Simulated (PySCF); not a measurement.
# BH: from the state search to spectroscopic constants

What are the lowest state that PBE0 finds, the bond length, vibrational wavenumber and bond energy of BH, and how much do these hang on the method?

Computed with PySCF 2.14.0. Level: B def2-TZVPPD, H def2-TZVPPD, no relativity.

### 1 Input

Settings of the job:

```yaml
atoms: B, H
charge: 0
basis: B def2-TZVPPD, H def2-TZVPPD
Hamiltonian: no relativity
basis_functions: 54
electrons_treated: 6
masses_in_u: 11.0093, 1.0078
levels: PBE0, PBE, r²SCAN, revPBE, MN15, M06, r²SCANh, PBEsol, ωB97M-V, HF, MP2, SCS-MP2, CCSD, CCSD(T)
grid: 80 radial by 434 angular points
occupations: held fixed by the projection of orbital angular momentum
dissociation_limit: B + H, each in its ground configuration
starting_distance_in_angstrom: 1.135
values_of_2S_to_try: 0, 2
```

Command:

```bash
$ OMP_NUM_THREADS=1 python dia.py task.json out
```

Further steps of the session: The PBE0 curve of the state that the search chose; Higher solutions at PBE0; PBE (GGA); r²SCAN; revPBE (GGA); MN15 (hybrid meta-GGA); M06 (hybrid meta-GGA); r²SCANh (hybrid meta-GGA); PBEsol; ωB97M-V (range-separated hybrid); RHF; Adding correlation.

Before running it: what results should come out? Wanted: for each run, Re; ωe; De; μ.

As calculated:

Lowest PBE0 solution found, without spin–orbit coupling: ¹Σ⁺ (singlet), closed shell. State 2 has its PBE0 minimum 0.90 eV higher. State 3 has its PBE0 minimum 1.55 eV higher, as a spin-mixed determinant (⟨S²⟩ = 1.01), so this is no gap between pure states. The other levels ran on the lowest alone.

| level | Re (Å) | ωe (cm⁻¹) | De (eV) | μ (D) |
| --- | --- | --- | --- | --- |
| RHF | 1.221 | 2490 | 2.67 | 1.78 |
| RHF-MP2 | 1.226 | 2436 | 3.48 | n/a |
| RHF-SCS-MP2 | 1.226 | 2431 | 3.60 | n/a |
| RHF-CCSD | 1.233 | 2367 | 3.60 | n/a |
| RHF-CCSD(T) | 1.234 | 2357 | 3.62 | n/a |
| PBE | 1.251 | 2245 | 3.52 | 1.48 |
| PBEsol | 1.259 | 2218 | 3.62 | 1.48 |
| revPBE | 1.254 | 2236 | 3.48 | 1.46 |
| r²SCAN | 1.241 | 2304 | 3.44 | 1.57 |
| r²SCANh | 1.238 | 2328 | 3.43 | 1.59 |
| PBE0 | 1.240 | 2330 | 3.49 | 1.57 |
| M06 | 1.229 | 2382 | 3.69 | 1.52 |
| MN15 | 1.231 | 2395 | 3.74 | 1.52 |
| ωB97M-V | 1.230 | 2364 | 3.71 | 1.53 |
| measured | 1.2324 | 2366.9 | n/a | n/a |

De is counted to B + H in their ground configurations. A positive dipole means B(−)H(+).

Measured values: Huber and Herzberg, Constants of Diatomic Molecules, 1979.

Differences from the measured constants:

| level | Re (mÅ) | ωe (%) |
| --- | --- | --- |
| RHF | -12 | +5.2 |
| RHF-MP2 | -7 | +2.9 |
| RHF-SCS-MP2 | -7 | +2.7 |
| RHF-CCSD | +1 | 0.0 |
| RHF-CCSD(T) | +2 | -0.4 |
| PBE | +19 | -5.1 |
| PBEsol | +27 | -6.3 |
| revPBE | +21 | -5.5 |
| r²SCAN | +9 | -2.7 |
| r²SCANh | +6 | -1.6 |
| PBE0 | +8 | -1.6 |
| M06 | -4 | +0.6 |
| MN15 | -2 | +1.2 |
| ωB97M-V | -3 | -0.1 |

**Reading.** Judged by the measured constants: best bond length RHF-CCSD (+1 mÅ), worst PBEsol (+27 mÅ); best wavenumber RHF-CCSD (0.0 %), worst PBEsol (-6.3 %). Hartree–Fock makes the bond too short and too stiff against this reference, as it mostly does. PBE has the long and soft bond that GGAs tend to give. Among the levels with a De in the table, it runs from 2.67 eV (RHF) to 3.74 eV (MN15).

Correlated steps freeze 1 core orbital.

**Sources of the measured values.**

Huber and Herzberg, Constants of Diatomic Molecules, 1979 reports, for the gas: bond length Re 1.2324 Å; harmonic wavenumber ωe 2366.9 cm⁻¹.
